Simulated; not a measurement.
**CH4B (doublet): trial inputs and their diagnosis at a displaced geometry (v1)**

4 inputs are run for CH4B (doublet) as typed; the log has to tell whether the result can be used and what must change.

Computed with an electronic-structure code, Gaussian basis. Level: the settings change from run to run.

19 further runs of the same task are left out: 10 that didn't finish, 9 set aside as unsound or not needed. Runs told in other sessions of the task aren't counted.

### Step 1. What is computed

The geometry is a PBE0/def2-TZVP stationary point (not a proven minimum) with its atoms shifted at random (size 0.040 Å).

6 atoms, charge 0, spin multiplicity 2.

Atoms are counted from 1 here; the program's logs count them from 0.

Bond lengths: B1–C2 1.535 Å, B1–H3 1.213 Å, B1–H4 1.207 Å, C2–H5 1.145 Å, C2–H6 1.101 Å. Angles: C2–B1–H3 117.6°, C2–B1–H4 118.1°, H3–B1–H4 124.3°, B1–C2–H5 124.5°, B1–C2–H6 124.9°, H5–C2–H6 110.2°.

### Step 2. Input 1

Contents of in.yaml:

```yaml
crystal:
  periodic: [false, false, false]
  atoms:
    - {symbol: B, position_ang: [0.005660, 0.007086, 0.807106]}
    - {symbol: C, position_ang: [0.004827, -0.009056, -0.727385]}
    - {symbol: H, position_ang: [0.124802, 1.081417, 1.356853]}
    - {symbol: H, position_ang: [-0.121996, -1.043724, 1.386656]}
    - {symbol: H, position_ang: [-0.174200, 0.911047, -1.385000]}
    - {symbol: H, position_ang: [0.053170, -0.916828, -1.347815]}
basis:
  gaussian: {orbitals: cc-pVDZ}
magnetization: {spin_polarized: false, initial_magnetization: 1}
correlation: {method: fic_mrcisd_q, electrons: outside_noble_gas, active_space: {window: {electrons: 3, orbitals: 3}, states: [{multiplicity: 2, irrep: E1u, weights: [1]}]}}
accuracy: high
```

The run is started by

```sh
$ dft run in.yaml --threads 1 --pin off --events-out ev --progress --plain --max-ram 2393MiB
```

What it wrote:

```text
Functional definition: HF
  name "HF"
  cite "Fock, Z. Phys. 61, 126 (1930) doi:10.1007/BF01340294"
  parent pbe
  exchange = exact_x
  correlation = 0
1099 factors; integrals over basis functions are off by at most 3.2e-9 eV
mean field evaluation 1: about -1762.9161 eV, gradient 1.5e1 eV
mean field evaluation 2: about -1762.9163 eV, gradient 1.5e1 eV
mean field evaluation 4: about -1763.8920 eV, gradient 1.5e0 eV
mean field evaluation 8: about -1763.9005 eV, gradient 1.6e-3 eV
mean field -1763.90049995 eV, -64.8221477583 hartree, gradient 3.0e-8 eV, S^2 0.750000; 0 other end points of the search recorded, 0 dependent functions left out
reference -1763.90049995 eV, -64.8221477583 hartree; 8, 7 occupied and 40, 41 virtual orbitals, 1099 factors
Error: the irrep E1u is not accepted for these orbitals, which take A, or 1 to 1
```

Run time: 0.51 s. Hardware: 1 thread of Intel Xeon at 2.80GHz, shared host.

What is wrong: The run stopped with an error. The symmetry label isn't among those of the (sub)group in which the program labels its orbitals. Fix: name an irrep that the log lists.

### Step 3. Input 2

Contents of in.yaml:

```yaml
crystal:
  periodic: [false, false, false]
  atoms:
    - {symbol: B, position_ang: [0.005660, 0.007086, 0.807106]}
    - {symbol: C, position_ang: [0.004827, -0.009056, -0.727385]}
    - {symbol: H, position_ang: [0.124802, 1.081417, 1.356853]}
    - {symbol: H, position_ang: [-0.121996, -1.043724, 1.386656]}
    - {symbol: H, position_ang: [-0.174200, 0.911047, -1.385000]}
    - {symbol: H, position_ang: [0.053170, -0.916828, -1.347815]}
basis:
  gaussian: {orbitals: 6-31G}
magnetization: {spin_polarized: false, initial_magnetization: 1}
correlation: {method: qcisd_t, electrons: all}
scf: {lower_state_search: full}
output: {forces: true}
```

The command is unchanged.

What it wrote:

```text
Error: YAML parse error: error: line 13 column 23: unknown variant `qcisd_t`, expected one of mp2, rpa, ccsd, ccsd_t, bccd, bccd_t, ccsdt, ccsdt_q, ccsdt_q_b, ccsdtq, fci, sc_nevpt2, fic_nevpt4_sd, fic_mrcisd_q, fic_mrcisd_q_relaxed
  --> <input>:13:23
   |
11 |   gaussian: {orbitals: 6-31G}
12 | magnetization: {spin_polarized: false, initial_magnetization: 1}
13 | correlation: {method: qcisd_t, electrons: all}
   |                       ^ unknown variant `qcisd_t`, expected one of mp2, rpa, ccsd, ccsd_t, bccd, bccd_t, ccsdt, ccsdt_q, ccsdt_q_b, ccsdtq, fci, sc_nevpt2, fic_nevpt4_sd, fic_mrcisd_q, fic_mrcisd_q_relaxed
14 | scf: {lower_state_search: full}
15 | output: {forces: true}
   |
```

Run time: 0.03 s. Hardware: 1 thread of Intel Xeon at 2.80GHz, shared host.

What is wrong: The run was refused. The method's name isn't one that the program knows. Cure: name one from the list in the message.

### Step 4. Input 3

Contents of in.yaml:

```yaml
crystal:
  periodic: [false, false, false]
  atoms:
    - {symbol: B, position_ang: [0.005660, 0.007086, 0.807106]}
    - {symbol: C, position_ang: [0.004827, -0.009056, -0.727385]}
    - {symbol: H, position_ang: [0.124802, 1.081417, 1.356853]}
    - {symbol: H, position_ang: [-0.121996, -1.043724, 1.386656]}
    - {symbol: H, position_ang: [-0.174200, 0.911047, -1.385000]}
    - {symbol: H, position_ang: [0.053170, -0.916828, -1.347815]}
basis:
  gaussian: {orbitals: cc-pVDZ}
correlation: {method: sc_nevpt2, electrons: outside_noble_gas, active_space: {window: {electrons: 3, orbitals: 3}}}
accuracy: high
magnetization: {spin_polarized: true, initial_magnetization: 1}
```

The command is unchanged.

What it wrote:

```text
Error: invalid value for `correlation.active_space`: it starts from restricted Hartree–Fock orbitals; set hamiltonian.xc: hf without magnetization.spin_polarized
```

Run time: 0.03 s. Hardware: 1 thread of Intel Xeon at 2.80GHz, shared host.

What is wrong: The run was refused. An active space is asked on unrestricted orbitals. Cure: drop spin_polarized: true.

### Step 5. Input 4

Contents of in.yaml:

```yaml
crystal:
  periodic: [false, false, false]
  atoms:
    - {symbol: B, position_ang: [0.005660, 0.007086, 0.807106]}
    - {symbol: C, position_ang: [0.004827, -0.009056, -0.727385]}
    - {symbol: H, position_ang: [0.124802, 1.081417, 1.356853]}
    - {symbol: H, position_ang: [-0.121996, -1.043724, 1.386656]}
    - {symbol: H, position_ang: [-0.174200, 0.911047, -1.385000]}
    - {symbol: H, position_ang: [0.053170, -0.916828, -1.347815]}
basis:
  gaussian: {orbitals: STO-3G, point_charges: [{charge: 0.50, position_ang: [4.992, 0.336, -0.749]}]}
magnetization: {spin_polarized: false, initial_magnetization: 5}
correlation: {method: ccsd, electrons: all}
output: {forces: true}
```

Same command.

What it wrote:

```text
Functional definition: HF
  name "HF"
  cite "Fock, Z. Phys. 61, 126 (1930) doi:10.1007/BF01340294"
  parent pbe
  exchange = exact_x
  correlation = 0
183 factors; integrals over basis functions are off by at most 9.4e-5 eV
mean field evaluation 1: about -1717.6078 eV, gradient 7.8e0 eV
mean field evaluation 2: about -1717.7731 eV, gradient 7.8e0 eV
mean field evaluation 4: about -1718.7717 eV, gradient 2.3e0 eV
mean field evaluation 8: about -1718.8354 eV, gradient 9.0e-1 eV
mean field evaluation 16: about -1720.1830 eV, gradient 3.0e-2 eV
mean field evaluation 32: about -1718.8159 eV, gradient 4.7e-1 eV
mean field evaluation 64: about -1720.6122 eV, gradient 3.2e-4 eV
mean field evaluation 96: about -1720.1741 eV, gradient 7.4e-1 eV
mean field evaluation 128: about -1718.2086 eV, gradient 1.0e-1 eV
mean field evaluation 160: about -1711.9259 eV, gradient 1.0e1 eV
mean field evaluation 192: about -1719.9773 eV, gradient 1.9e0 eV
mean field evaluation 224: about -1719.8085 eV, gradient 6.7e-1 eV
mean field evaluation 256: about -1719.7157 eV, gradient 7.1e-1 eV
mean field -1720.61219140 eV, -63.2313317612 hartree, gradient 2.9e-6 eV, S^2 8.750000; 5 other end points of the search recorded, 0 dependent functions left out
mean field evaluation 288: about -1720.3655 eV, gradient 8.6e-4 eV
determinant -1720.61219140 eV, -63.2313317612 hartree, with singles and doubles -1722.88711370 eV, -63.3149336136 hartree
determinant -1720.18302131 eV, -63.2155600514 hartree, with singles and doubles -1722.54872658 eV, -63.3024981164 hartree
determinant -1718.96280460 eV, -63.1707179143 hartree, with singles and doubles -1722.32717031 eV, -63.2943560735 hartree
determinant -1718.20971080 eV, -63.1430422274 hartree, with singles and doubles -1721.64553275 eV, -63.2693063553 hartree
determinant -1720.61219140 eV, -63.2313317612 hartree, with singles and doubles -1722.91081030 eV, -63.3158044476 hartree
determinant -1720.18302131 eV, -63.2155600514 hartree, with singles and doubles -1722.59773034 eV, -63.3042989712 hartree
reference -1720.61219140 eV, -63.2313317612 hartree; 10, 5 occupied and 4, 9 virtual orbitals, 183 factors
second order -1.30839711 eV of doubles, -0.04182996 eV of singles
cycle   1  -2.29862549 eV  change   -6.6e-6 eV  update   6.8e-6
cycle   2  -2.29864259 eV  change   -1.7e-5 eV  update   6.2e-6
cycle   3  -2.29864527 eV  change   -2.7e-6 eV  update   4.7e-6
cycle   4  -2.29864559 eV  change   -3.2e-7 eV  update   3.8e-6
cycle   5  -2.29864386 eV  change    1.7e-6 eV  update   2.3e-6
cycle   6  -2.29864178 eV  change    2.1e-6 eV  update   1.4e-6
the calculation of the forces begins
Total energy: -1722.91083318 eV, -63.3158052885 hartree
Atom 0 at     0.005660     0.007086     0.807106 Å, force    -0.128893    -1.019377    -0.809726 eV/Å
Atom 1 at     0.004827    -0.009056    -0.727385 Å, force    -0.065826     1.000711    -7.419384 eV/Å
Atom 2 at     0.124802     1.081417     1.356853 Å, force     1.901446    15.261706     3.600772 eV/Å
Atom 3 at    -0.121996    -1.043724     1.386656 Å, force    -1.817839   -13.973166     3.215885 eV/Å
Atom 4 at    -0.174200     0.911047    -1.385000 Å, force    -0.085816    -0.648925     1.205721 eV/Å
Atom 5 at     0.053170    -0.916828    -1.347815 Å, force     0.206440    -0.619775     0.200003 eV/Å
Dipole moment:    -0.025299    -0.015674    -0.073845 e Å
```

It took 0.91 s on 1 thread of Intel Xeon at 2.80GHz, shared host.

What is wrong: The run converged, which proves nothing about the input. Far too many unpaired electrons are asked for. Its energy belongs to the state of multiplicity 6, not to the doublet that was meant. Cure: set initial_magnetization to that of the wanted state.

### Step 6. Summary

```
input                  level                ended                                                                                            cause    time
    1  MRCISD+Q(3,3)/cc-pVDZ  stopped by an error  the symmetry label isn't among those of the (sub)group in which the program labels its orbitals  0.51 s
    2        'qcisd_t'/6-31G              refused                                               the method's name isn't one that the program knows  0.03 s
    3    NEVPT2(3,3)/cc-pVDZ              refused                                                an active space is asked on unrestricted orbitals  0.03 s
    4    CCSD on ROHF/STO-3G            converged                                                    far too many unpaired electrons are asked for  0.91 s
```

1 stopped by an error, 2 refused, 1 converged. The input that converges on a wrong geometry or spin is the dangerous one: no error points at it, so geometry and ⟨S²⟩ have to be checked.
